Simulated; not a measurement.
In r²SCAN+D4 in a plane-wave PAW code, Li in the bcc (W type) structure (Im-3m) relaxes to a = 3.473 Å. Li has 8 nearest neighbours from 3.01 Å (cubic).

Electronic character: metallic (no gap).

The bulk modulus is 13.2 GPa. The relaxed-ion elastic constants in GPa are C11 = 14.1, C12 = 12.6, C44 = 11.1.

Measured, for comparison: a (Å) 3.449 [static lattice; 0 K; as given in Gábor I. Csonka, John P. Perdew, Adrienn Ruzsinszky et al., Physical Review B (2009), arXiv:0903.4037] against 3.473; B₀ (GPa) 13.8 [static lattice; 0 K; as given in H. Levämäki, M. P. J. Punkkinen, K. Kokko et al., Physical Review B (2014), arXiv:1402.3671] against 13.2; C11 (GPa) 14.7 [temperature not stated; as given in arXiv:1601.06701] against 14.1. The calculation is for a static lattice.

The cell was relaxed with r²SCAN+D4 under the symmetry of its start. The pairwise dispersion correction was not fitted to metals. As this level gives no gap, shear constants depend on the k-mesh and smearing (Fermi–Dirac, 0.1 eV here).

Potentials: the later of the program's two PAW sets.
